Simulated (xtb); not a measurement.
xtb input (GFN2-xTB):

```bash
xtb mol.xyz --gfn 2 --sp --chrg 1 --uhf 1
```
mol.xyz:
```
10

C     -0.00009993    -0.00095442     0.31517980
C     -0.01085219    -0.76561157    -0.93063144
C      0.01144086     0.77123367    -0.92597056
C     -0.00051703    -0.00493794     1.63067274
H     -0.92882004    -1.25538122    -1.23503907
H      0.89268877    -1.28180502    -1.23454154
H      0.92960062     1.26283615    -1.22682425
H     -0.89190819     1.28925995    -1.22732177
H     -0.01412041    -0.93212254     2.19130493
H      0.01272905     0.91883428     2.19691844
```

Output:

```
-----------------------------------------------------------
     |                   =====================                   |
     |                           x T B                           |
     |                   =====================                   |
     |                         S. Grimme                         |
     |          Mulliken Center for Theoretical Chemistry        |
     |                    University of Bonn                     |
      -----------------------------------------------------------

   xtb is free software: you can redistribute it and/or modify it under
   the terms of the GNU Lesser General Public License as published by
   the Free Software Foundation, either version 3 of the License, or
   (at your option) any later version.

   xtb is distributed in the hope that it will be useful,
   but WITHOUT ANY WARRANTY; without even the implied warranty of
   MERCHANTABILITY or FITNESS FOR A PARTICULAR PURPOSE.  See the
   GNU Lesser General Public License for more details.

   Cite this work as:
   * C. Bannwarth, E. Caldeweyher, S. Ehlert, A. Hansen, P. Pracht,
     J. Seibert, S. Spicher, S. Grimme, WIREs Comput. Mol. Sci., 2020, 11,
     e01493. DOI: 10.1002/wcms.1493

   for GFN2-xTB:
   * C. Bannwarth, S. Ehlert and S. Grimme., J. Chem. Theory Comput., 2019,
     15, 1652-1671. DOI: 10.1021/acs.jctc.8b01176
   for GFN1-xTB:
   * S. Grimme, C. Bannwarth, P. Shushkov, J. Chem. Theory Comput., 2017,
     13, 1989-2009. DOI: 10.1021/acs.jctc.7b00118
   for GFN0-xTB:
   * P. Pracht, E. Caldeweyher, S. Ehlert, S. Grimme, ChemRxiv, 2019, preprint.
     DOI: 10.26434/chemrxiv.8326202.v1
   for GFN-FF:
   * S. Spicher and S. Grimme, Angew. Chem. Int. Ed., 2020, 59, 15665-15673.
     DOI: 10.1002/anie.202004239

   for ALPB and GBSA implicit solvation:
   * S. Ehlert, M. Stahn, S. Spicher, S. Grimme, J. Chem. Theory Comput.,
     2021, 17, 4250-4261. DOI: 10.1021/acs.jctc.1c00471

   for ddCOSMO and CPCM-X implicit solvation:
   * M. Stahn, S. Ehlert, S. Grimme, J. Phys. Chem. A,
     2023, XX, XXXX-XXXX. DOI: 10.1021/acs.jpca.3c04382

   for DFT-D4:
   * E. Caldeweyher, C. Bannwarth and S. Grimme, J. Chem. Phys., 2017,
     147, 034112. DOI: 10.1063/1.4993215
   * E. Caldeweyher, S. Ehlert, A. Hansen, H. Neugebauer, S. Spicher,
     C. Bannwarth and S. Grimme, J. Chem. Phys., 2019, 150, 154122.
     DOI: 10.1063/1.5090222
   * E. Caldeweyher, J.-M. Mewes, S. Ehlert and S. Grimme, Phys. Chem. Chem. Phys.
     2020, 22, 8499-8512. DOI: 10.1039/D0CP00502A

   for sTDA-xTB:
   * S. Grimme and C. Bannwarth, J. Chem. Phys., 2016, 145, 054103.
     DOI: 10.1063/1.4959605

   in the mass-spec context:
   * V. Asgeirsson, C. Bauer and S. Grimme, Chem. Sci., 2017, 8, 4879.
[...]

         :::::::::::::::::::::::::::::::::::::::::::::::::::::
         ::                     SUMMARY                     ::
         :::::::::::::::::::::::::::::::::::::::::::::::::::::
         :: total energy             -11.022387831752 Eh    ::
         :: gradient norm              0.091161834307 Eh/a0 ::
         :: HOMO-LUMO gap              5.355000997631 eV    ::
         ::.................................................::
         :: SCC energy               -11.236968030865 Eh    ::
         :: -> isotropic ES            0.103975188599 Eh    ::
         :: -> anisotropic ES         -0.017153719462 Eh    ::
         :: -> anisotropic XC          0.012055526737 Eh    ::
         :: -> dispersion             -0.003275481297 Eh    ::
         :: repulsion energy           0.214580199112 Eh    ::
         :: add. restraining           0.000000000000 Eh    ::
         :: total charge               1.000000000000 e     ::
         :::::::::::::::::::::::::::::::::::::::::::::::::::::

           -------------------------------------------------
          |                Property Printout                |
           -------------------------------------------------

    * Orbital Energies and Occupations

         #    Occupation            Energy/Eh            Energy/eV
      -------------------------------------------------------------
         1        2.0000           -0.8962416             -24.3880
         2        2.0000           -0.8576571             -23.3380
         3        2.0000           -0.7999970             -21.7690
         4        2.0000           -0.7691211             -20.9289
         5        2.0000           -0.7532698             -20.4975
         6        2.0000           -0.7321614             -19.9231
         7        2.0000           -0.7293357             -19.8462
         8        2.0000           -0.6675166             -18.1641
         9        2.0000           -0.6651430             -18.0995
        10        1.8621           -0.6525755             -17.7575
        11        1.1379           -0.6490933             -17.6627 (HOMO)
        12                         -0.4523006             -12.3077 (LUMO)
        13                         -0.2950519              -8.0288
        14                         -0.1395649              -3.7978
        15                         -0.1165704              -3.1720
        16                         -0.0439341              -1.1955
        17                          0.0012104               0.0329
        18                          0.0252848               0.6880
        19                          0.0311674               0.8481
        20                          0.1197462               3.2585
        21                          0.1396466               3.8000
        22                          0.5191087              14.1257
      -------------------------------------------------------------
                  HL-Gap            0.1967927 Eh            5.3550 eV
             Fermi-level           -0.6007657 Eh          -16.3477 eV

     #   Z          covCN         q      C6AA      α(0)
     1   6 C        2.938     0.126    25.231     8.238
     2   6 C        3.803    -0.040    21.279     6.567
     3   6 C        3.803    -0.040    21.279     6.567
     4   6 C        2.832    -0.065    29.619     8.918
     5   1 H        0.925     0.148     1.404     1.853
     6   1 H        0.925     0.148     1.404     1.853
     7   1 H        0.925     0.148     1.404     1.853
     8   1 H        0.925     0.148     1.404     1.853
     9   1 H        0.925     0.213     1.036     1.592
    10   1 H        0.925     0.213     1.036     1.592

 Mol. C6AA /au·bohr⁶  :        698.467563
 Mol. C8AA /au·bohr⁸  :      16710.183650
 Mol. α(0) /au        :         40.886381

Wiberg/Mayer (AO) data.
largest (>0.10) Wiberg bond orders for each atom

 ---------------------------------------------------------------------------
     #   Z sym  total        # sym  WBO       # sym  WBO       # sym  WBO
 ---------------------------------------------------------------------------
     1   6 C    3.793 --     4 C    1.974     2 C    0.857     3 C    0.857
     2   6 C    3.834 --     3 C    1.049     5 H    0.920     6 H    0.920
                             1 C    0.857
     3   6 C    3.834 --     2 C    1.049     7 H    0.920     8 H    0.920
                             1 C    0.857
     4   6 C    3.808 --     1 C    1.974    10 H    0.832     9 H    0.832
     5   1 H    0.967 --     2 C    0.920
     6   1 H    0.967 --     2 C    0.920
     7   1 H    0.967 --     3 C    0.920
     8   1 H    0.967 --     3 C    0.920
     9   1 H    0.924 --     4 C    0.832
    10   1 H    0.924 --     4 C    0.832
 ---------------------------------------------------------------------------

Topologies differ in total number of bonds
Writing topology from bond orders to xtbtopo.mol

molecular dipole:
                 x           y           z       tot (Debye)
 q only:       -0.000      -0.001       0.398
   full:       -0.000      -0.001       0.398       1.012
molecular quadrupole (traceless):
                xx          xy          yy          xz          yz          zz
 q only:       -5.376       0.061      -1.169      -0.004      -0.023       6.545
  q+dip:       -5.493       0.062      -1.223      -0.004      -0.024       6.716
   full:       -4.973       0.055      -1.165      -0.003      -0.022       6.138

           -------------------------------------------------
          | TOTAL ENERGY              -11.022387831752 Eh   |
          | GRADIENT NORM               0.091161834307 Eh/α |
          | HOMO-LUMO GAP               5.355000997631 eV   |
           -------------------------------------------------

------------------------------------------------------------------------
------------------------------------------------------------------------
 total:
 SCF:
Note: The following floating-point exceptions are signalling: IEEE_UNDERFLOW_FLAG IEEE_DENORMAL
normal termination of xtb
```
